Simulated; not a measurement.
**The magnesium atom (singlet): density functionals in def2-SVPD**

What do functionals of several rungs give for the magnesium atom (singlet)?

The runs use an electronic-structure code, Gaussian basis; def2-SVPD, all electrons in the functionals, frozen cores in the correlation of double hybrids and RPA.

The runs, in order: SPW92, PBE, BLYP, revPBE, r2SCAN, B97M-V, PBE0, B3LYP, r2SCANh, r2SCAN0, BHLYP, CAM-B3LYP, wB97X-V, wB97M-V, HSE06, B2PLYP, PBE-QIDH, RPA-PBE.

## Step 1: The atom

A free atom, in its lowest state of this spin that the program finds.

1 atom, charge 0, spin multiplicity 1.

No dispersion term is added; B97M-V, wB97X-V, wB97M-V hold VV10 nonlocal correlation. B3LYP takes the VWN-RPA correlation. HSE06 is the plane-wave form.

## Step 2: SPW92 (restricted)

in.yaml reads:

```yaml
crystal:
  periodic: [false, false, false]
  atoms:
    - {symbol: Mg, position_ang: [0.000000, 0.000000, 0.000000]}
basis:
  gaussian: {orbitals: def2-SVPD}
hamiltonian: {xc: {name: SPW92}}
```

On the command line:

```
> dft run in.yaml --threads 1 --pin off --events-out ev --progress --plain --max-ram 2393MiB
```

What it wrote:

```text
Functional definition: SPW92
  name "SPW92"
  cite "Dirac, Proc. Camb. Phil. Soc. 26, 376 (1930) doi:10.1017/S0305004100016108"
  cite "Slater, Phys. Rev. 81, 385 (1951) doi:10.1103/PhysRev.81.385"
  cite "Perdew & Wang, Phys. Rev. B 45, 13244 (1992) doi:10.1103/PhysRevB.45.13244"
  exchange = slater_x
  correlation = pw_c
161 factors; their error is unknown
mean field evaluation 1: about -5416.3729 eV, gradient 1.3e0 eV
mean field evaluation 2: about -5416.3760 eV, gradient 3.7e-1 eV
mean field evaluation 4: about -5416.3635 eV, gradient 9.0e-3 eV
mean field -5416.36346233 eV, -199.0476858976 hartree, gradient 3.0e-5 eV, S^2 0.000000; 0 other end points of the search recorded, 0 dependent functions left out
reference -5416.36348878 eV, -199.0476868696 hartree; 6, 6 occupied and 15, 15 virtual orbitals, 161 factors
Total energy: -5416.36348878 eV, -199.0476868696 hartree
```

It took 0.15 s on 1 thread of AMD EPYC 7R43, shared host.

## Step 3: PBE (restricted)

in.yaml, as its differences from that of step 2:

```diff
@@ -6,2 +6,3 @@
   gaussian: {orbitals: def2-SVPD}
-hamiltonian: {xc: {name: SPW92}}
+hamiltonian: {xc: {name: PBE}}
+output: {orbitals: {seedname: orbitals}}
```

Launched as before.

What it wrote:

```text
Functional definition: PBE
  name "PBE"
  cite "Perdew, Burke & Ernzerhof, Phys. Rev. Lett. 77, 3865 (1996) doi:10.1103/PhysRevLett.77.3865"
  parent pbe
  parameter kappa = 0.804
  parameter beta = 0.06672455060314922
  exchange = pbe_x(kappa = kappa, mu = beta*pi^2/3)
  correlation = pbe_c(beta = beta)
161 factors; their error is unknown
mean field evaluation 1: about -5438.7977 eV, gradient 1.0e0 eV
mean field evaluation 2: about -5438.7996 eV, gradient 2.7e-1 eV
mean field evaluation 4: about -5438.7869 eV, gradient 6.6e-3 eV
mean field -5438.78692842 eV, -199.8717330773 hartree, gradient 2.4e-5 eV, S^2 0.000000; 0 other end points of the search recorded, 0 dependent functions left out
reference -5438.78695567 eV, -199.8717340787 hartree; 6, 6 occupied and 15, 15 virtual orbitals, 161 factors
Total energy: -5438.78695567 eV, -199.8717340787 hartree
```

Wall time 0.18 s (1 thread of AMD EPYC 7R43, shared host).

## Step 4: BLYP (restricted)

in.yaml reads:

```yaml
crystal:
  periodic: [false, false, false]
  atoms:
    - {symbol: Mg, position_ang: [0.000000, 0.000000, 0.000000]}
basis:
  gaussian: {orbitals: def2-SVPD}
hamiltonian: {xc: {name: BLYP}}
```

Same command.

What it wrote:

```text
Functional definition: BLYP
  name "BLYP"
  cite "Becke, Phys. Rev. A 38, 3098 (1988) doi:10.1103/PhysRevA.38.3098"
  cite "Lee, Yang & Parr, Phys. Rev. B 37, 785 (1988) doi:10.1103/PhysRevB.37.785"
  parameter beta = 0.0042
  parameter a = 0.04918
  parameter b = 0.132
  parameter c = 0.2533
  parameter d = 0.349
  exchange = b88_x(beta = beta)
  correlation = lyp_c(a = a, b = b, c = c, d = d)
161 factors; their error is unknown
mean field evaluation 1: about -5442.4688 eV, gradient 1.1e0 eV
mean field evaluation 2: about -5442.4715 eV, gradient 2.6e-1 eV
mean field evaluation 4: about -5442.4588 eV, gradient 8.6e-3 eV
mean field -5442.45881034 eV, -200.0066722489 hartree, gradient 2.4e-5 eV, S^2 0.000000; 0 other end points of the search recorded, 0 dependent functions left out
reference -5442.45900604 eV, -200.0066794406 hartree; 6, 6 occupied and 15, 15 virtual orbitals, 161 factors
Total energy: -5442.45900604 eV, -200.0066794406 hartree
```

Wall time 0.21 s (1 thread of AMD EPYC 7R43, shared host).

## Step 5: revPBE (restricted)

in.yaml, as its differences from that of step 4:

```diff
@@ -6,2 +6,2 @@
   gaussian: {orbitals: def2-SVPD}
-hamiltonian: {xc: {name: BLYP}}
+hamiltonian: {xc: {name: revPBE}}
```

The command is unchanged.

What it wrote:

```text
Functional definition: revPBE
  name "revPBE"
  cite "Zhang & Yang, Phys. Rev. Lett. 80, 890 (1998) doi:10.1103/PhysRevLett.80.890"
  cite "Perdew, Burke & Ernzerhof, Phys. Rev. Lett. 77, 3865 (1996) doi:10.1103/PhysRevLett.77.3865"
  parameter kappa = 1.245
  parameter beta = 0.06672455060314922
  exchange = pbe_x(kappa = kappa, mu = beta*pi^2/3)
  correlation = pbe_c(beta = beta)
161 factors; their error is unknown
mean field evaluation 1: about -5441.0039 eV, gradient 9.4e-1 eV
mean field evaluation 2: about -5441.0054 eV, gradient 2.5e-1 eV
mean field evaluation 4: about -5440.9927 eV, gradient 6.1e-3 eV
mean field -5440.99265854 eV, -199.9527921642 hartree, gradient 2.5e-5 eV, S^2 0.000000; 0 other end points of the search recorded, 0 dependent functions left out
reference -5440.99269222 eV, -199.9527934018 hartree; 6, 6 occupied and 15, 15 virtual orbitals, 161 factors
Total energy: -5440.99269222 eV, -199.9527934018 hartree
```

Wall time 0.21 s (1 thread of AMD EPYC 7R43, shared host).

## Step 6: r2SCAN (restricted)

in.yaml, as its differences from that of step 5:

```diff
@@ -6,2 +6,2 @@
   gaussian: {orbitals: def2-SVPD}
-hamiltonian: {xc: {name: revPBE}}
+hamiltonian: {xc: {name: r2SCAN}}
```

Same command.

What it wrote:

```text
Functional definition: r2SCAN
  name "r2SCAN"
  cite "Furness, Kaplan, Ning, Perdew & Sun, J. Phys. Chem. Lett. 11, 8208 (2020) doi:10.1021/acs.jpclett.0c02405"
  cite "Furness, Kaplan, Ning, Perdew & Sun, J. Phys. Chem. Lett. 11, 9248 (2020) doi:10.1021/acs.jpclett.0c03077"
  parent r2scan
  parameter k0 = 0.174
  parameter k1 = 0.065
  parameter a1 = 4.9479
  exchange = r2scan_x(k0 = k0, k1 = k1, a1 = a1)
  correlation = r2scan_c
161 factors; their error is unknown
mean field evaluation 1: about -5441.2636 eV, gradient 5.6e-1 eV
mean field evaluation 2: about -5441.2642 eV, gradient 1.6e-1 eV
mean field evaluation 4: about -5441.2513 eV, gradient 1.5e-2 eV
mean field evaluation 8: about -5441.2513 eV, gradient 1.3e-6 eV
mean field -5441.25125942 eV, -199.9622955712 hartree, gradient 1.3e-6 eV, S^2 0.000000; 0 other end points of the search recorded, 0 dependent functions left out
reference -5441.25126875 eV, -199.9622959141 hartree; 6, 6 occupied and 15, 15 virtual orbitals, 161 factors
Total energy: -5441.25126875 eV, -199.9622959141 hartree
```

Wall time 0.39 s (1 thread of AMD EPYC 7R43, shared host).

## Step 7: B97M-V (restricted)

in.yaml, as its differences from that of step 6:

```diff
@@ -6,2 +6,2 @@
   gaussian: {orbitals: def2-SVPD}
-hamiltonian: {xc: {name: r2SCAN}}
+hamiltonian: {xc: {name: B97M-V}}
```

Launched as before.

What it wrote, cut to the lines that bear on the results:

```text
Functional definition: B97M-V
  name "B97M-V"
  cite "Mardirossian & Head-Gordon, J. Chem. Phys. 142, 074111 (2015) doi:10.1063/1.4907719"
  cite "Becke, J. Chem. Phys. 107, 8554 (1997) doi:10.1063/1.475007"
  cite "Vydrov & Van Voorhis, J. Chem. Phys. 133, 244103 (2010) doi:10.1063/1.3521275"
  # Of w^i u^j: cxij and so on, Table III.
[...]
  gx(w, u) = cx00 + cx01*u + cx02*u^2 + (cx10 + cx11*u)*w
  gss(w, u) = css00 + css02*u^2 + css10*w + (css32*w^3 + css42*w^4)*u^2
  gos(w, u) = cos00 + cos01*u + cos03*u^3 + cos10*w + cos32*w^3*u^2
[...]
      + integral(e_c_pw_mod_opposite_spin*gos(b97_w_opposite, b97_u_opposite)) + vv10(b, c)
161 factors; their error is unknown
[...]
mean field -5440.90479569 eV, -199.9495632638 hartree, gradient 3.1e-5 eV, S^2 0.000000; 0 other end points of the search recorded, 0 dependent functions left out
reference -5440.90483659 eV, -199.9495647670 hartree; 6, 6 occupied and 15, 15 virtual orbitals, 161 factors
Total energy: -5440.90483659 eV, -199.9495647670 hartree
```

Run time: 0.66 s. Hardware: 1 thread of AMD EPYC 7R43, shared host.

## Step 8: PBE0 (restricted)

in.yaml, as its differences from that of step 7:

```diff
@@ -6,2 +6,3 @@
   gaussian: {orbitals: def2-SVPD}
-hamiltonian: {xc: {name: B97M-V}}
+hamiltonian: {xc: {name: PBE0}}
+output: {orbitals: {seedname: orbitals}}
```

Launched as before.

What it wrote:

```text
Functional definition: PBE0
  name "PBE0"
  cite "Adamo & Barone, J. Chem. Phys. 110, 6158 (1999) doi:10.1063/1.478522"
  cite "Perdew, Burke & Ernzerhof, Phys. Rev. Lett. 77, 3865 (1996) doi:10.1103/PhysRevLett.77.3865"
  parent pbe
  parameter a = 0.25
  parameter kappa = 0.804
  parameter beta = 0.06672455060314922
  exchange = (1 - a)*pbe_x(kappa = kappa, mu = beta*pi^2/3) + a*exact_x
  correlation = pbe_c(beta = beta)
177 factors; their error is unknown
mean field evaluation 1: about -5439.2168 eV, gradient 3.9e-1 eV
mean field evaluation 2: about -5439.2172 eV, gradient 9.3e-2 eV
mean field evaluation 4: about -5439.2747 eV, gradient 1.1e-3 eV
mean field -5439.27466450 eV, -199.8896570475 hartree, gradient 1.1e-5 eV, S^2 0.000000; 0 other end points of the search recorded, 0 dependent functions left out
reference -5439.27468485 eV, -199.8896577954 hartree; 6, 6 occupied and 15, 15 virtual orbitals, 177 factors
Total energy: -5439.27468485 eV, -199.8896577954 hartree
```

Wall time 0.18 s (1 thread of AMD EPYC 7R43, shared host).

## Step 9: B3LYP (restricted)

in.yaml reads:

```yaml
crystal:
  periodic: [false, false, false]
  atoms:
    - {symbol: Mg, position_ang: [0.000000, 0.000000, 0.000000]}
basis:
  gaussian: {orbitals: def2-SVPD}
hamiltonian: {xc: {name: B3LYP}}
```

The command is unchanged.

What it wrote:

```text
Functional definition: B3LYP
  name "B3LYP"
  cite "Stephens, Devlin, Chabalowski & Frisch, J. Phys. Chem. 98, 11623 (1994) doi:10.1021/j100096a001"
  cite "Becke, Phys. Rev. A 38, 3098 (1988) doi:10.1103/PhysRevA.38.3098"
  cite "Lee, Yang & Parr, Phys. Rev. B 37, 785 (1988) doi:10.1103/PhysRevB.37.785"
  cite "Vosko, Wilk & Nusair, Can. J. Phys. 58, 1200 (1980) doi:10.1139/p80-159"
  parameter a0 = 0.2
  parameter ax = 0.72
  parameter ac = 0.81
  exchange = (1 - a0 - ax)*slater_x + ax*b88_x + a0*exact_x
  correlation = (1 - ac)*vwn_rpa_c + ac*lyp_c
161 factors; their error is unknown
mean field evaluation 1: about -5442.7838 eV, gradient 5.2e-1 eV
mean field evaluation 2: about -5442.7843 eV, gradient 1.1e-1 eV
mean field evaluation 4: about -5442.8276 eV, gradient 2.6e-2 eV
mean field -5442.82764133 eV, -200.0202265379 hartree, gradient 3.7e-5 eV, S^2 0.000000; 0 other end points of the search recorded, 0 dependent functions left out
reference -5442.82778859 eV, -200.0202319496 hartree; 6, 6 occupied and 15, 15 virtual orbitals, 161 factors
Total energy: -5442.82778859 eV, -200.0202319496 hartree
```

Wall time 0.21 s (1 thread of AMD EPYC 7R43, shared host).

## Step 10: r2SCANh (restricted)

in.yaml, as its differences from that of step 9:

```diff
@@ -6,2 +6,2 @@
   gaussian: {orbitals: def2-SVPD}
-hamiltonian: {xc: {name: B3LYP}}
+hamiltonian: {xc: {name: r2SCANh}}
```

Same command.

What it wrote, cut to the lines that bear on the results:

```text
Functional definition: r2SCANh
  name "r2SCANh"
  cite "Bursch, Neugebauer, Ehlert & Grimme, J. Chem. Phys. 156, 134105 (2022) doi:10.1063/5.0086040"
  cite "Furness, Kaplan, Ning, Perdew & Sun, J. Phys. Chem. Lett. 11, 8208 (2020) doi:10.1021/acs.jpclett.0c02405"
  cite "Furness, Kaplan, Ning, Perdew & Sun, J. Phys. Chem. Lett. 11, 9248 (2020) doi:10.1021/acs.jpclett.0c03077"
  parent r2scan
[...]
161 factors; their error is unknown
[...]
mean field -5441.20955504 eV, -199.9607629635 hartree, gradient 9.7e-7 eV, S^2 0.000000; 0 other end points of the search recorded, 0 dependent functions left out
reference -5441.20956360 eV, -199.9607632779 hartree; 6, 6 occupied and 15, 15 virtual orbitals, 161 factors
Total energy: -5441.20956360 eV, -199.9607632779 hartree
```

Run time: 0.42 s. Hardware: 1 thread of AMD EPYC 7R43, shared host.

(Continued in part 2 of 2.)
